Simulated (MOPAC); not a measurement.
A run for MOPAC: PM7 on HF (SMILES F).

```
PM7 1SCF PRECISE CHARGE=0 THREADS=1
FH

F     -0.08442001 1     0.71660412 1    -0.14915627 1
H     -0.04780698 1     0.55089004 1     0.76703706 1
```

Output:

```
*******************************************************************************
 **                                                                           **
 **                              MOPAC v23.2.5                                **
 **                                                                           **
 *******************************************************************************
 ** MOPAC's Digital Object Identifier: https://doi.org/10.5281/zenodo.6511958 **
 **                                                                           **
 ** Please cite the open-source release paper for use of this MOPAC version:  **
 ** J. E. Moussa and J. J. P. Stewart (2026)                                  **
 ** MOPAC: An open-source semiempirical molecular orbital program             **
 ** J. Open Source Softw., 11(119), 8025, https://doi.org/10.21105/joss.08025 **
 *******************************************************************************

                              PM7 CALCULATION RESULTS

 *******************************************************************************
 *  PM7        - The PM7 Hamiltonian to be used
 *
 *
 *
 *                 CHARGE ON SYSTEM = 0
 *
 *
 *
 *  PRECISE    - TIGHTER CRITERIA TO BE USED
 *  1SCF       - DO 1 SCF AND THEN STOP
 *  THREADS=1  - MULTI-THREADING NOT USED
 *  T=         - A TIME OF 172800.0 SECONDS REQUESTED
 *  DUMP=N     - RESTART FILE WRITTEN EVERY 7200.0 SECONDS REQUESTED
 *******************************************************************************
PM7 1SCF PRECISE CHARGE=0 THREADS=1
 FH

   ATOM   CHEMICAL          X               Y               Z
  NUMBER   SYMBOL      (ANGSTROMS)     (ANGSTROMS)     (ANGSTROMS)

     1       F         -0.08442001  *   0.71660412  *  -0.14915627  *
     2       H         -0.04780698  *   0.55089004  *   0.76703706  *



          CARTESIAN COORDINATES

    NO.       ATOM           X           Y           Z

     1         F         -0.0844      0.7166     -0.1492
     2         H         -0.0478      0.5509      0.7670

 General Reference for PM7:
 "Optimization of Parameters for Semiempirical Methods VI: More Modifications to the
 NDDO Approximations and Re-optimization of Parameters", J. J. P. Stewart, J. Mol. Mod., 1:32, 19 (2013)
 https://link.springer.com/article/10.1007/s00894-012-1667-x

           Empirical Formula: H F  =     2 atoms



      MOLECULAR POINT GROUP   :   C*v


      RHF CALCULATION, NO. OF DOUBLY OCCUPIED LEVELS = 4


 -------------------------------------------------------------------------------
 PM7 1SCF PRECISE CHARGE=0 THREADS=1
 FH



     1SCF WAS SPECIFIED, SO BFGS WAS NOT USED
     SCF FIELD WAS ACHIEVED


                              PM7 CALCULATION
                                                       MOPAC v23.2.5 Linux




          FINAL HEAT OF FORMATION =        -61.14997 KCAL/MOL =    -255.85147 KJ/MOL


          COSMO AREA              =         39.56 SQUARE ANGSTROMS
          COSMO VOLUME            =         23.09 CUBIC ANGSTROMS

          IONIZATION POTENTIAL    =         15.713536 EV
          HOMO LUMO ENERGIES (EV) =        -15.714  4.369
          NO. OF FILLED LEVELS    =          4
          MOLECULAR WEIGHT        =         20.0063         POINT GROUP:  C*v

          MOLECULAR DIMENSIONS (Angstroms)

            Atom       Atom       Distance
            H     2    F     1     0.93178
            H     2    F     1     0.00000
            F     1    H     2     0.00000


          SCF CALCULATIONS        =          1





   ATOM   CHEMICAL          X               Y               Z
  NUMBER   SYMBOL      (ANGSTROMS)     (ANGSTROMS)     (ANGSTROMS)

     1       F         -0.08442001  *   0.71660412  *  -0.14915627  *
     2       H         -0.04780698  *   0.55089004  *   0.76703706  *

                             CARTESIAN COORDINATES

   1    F       -0.084420010     0.716604120    -0.149156270
   2    H       -0.047806980     0.550890040     0.767037060


           Empirical Formula: H F  =     2 atoms



      MOLECULAR POINT GROUP   :   C*v


                  EIGENVALUES
 -40.30346 -17.28614 -15.71354 -15.71354   4.36899


              NET ATOMIC CHARGES AND DIPOLE CONTRIBUTIONS

  ATOM NO.   TYPE          CHARGE      No. of ELECS.   s-Pop       p-Pop
    1          F          -0.294962        7.2950     1.96024     5.33472
    2          H           0.294962        0.7050     0.70504
 DIPOLE           X         Y         Z       TOTAL
 POINT-CHG.     0.052    -0.235     1.298     1.320
 HYBRID         0.008    -0.034     0.189     0.192
 SUM            0.059    -0.269     1.487     1.512


          ATOMIC ORBITAL ELECTRON POPULATIONS

     Atom    s        px        py        pz
    1  F   1.96024   1.99897   1.97896   1.35679
    2  H   0.70504

 **********************
 *                    *
 * JOB ENDED NORMALLY *
 *                    *
 **********************




 == MOPAC DONE ==
```

The run finished.

Cost: around 0.03 core-seconds (rough).
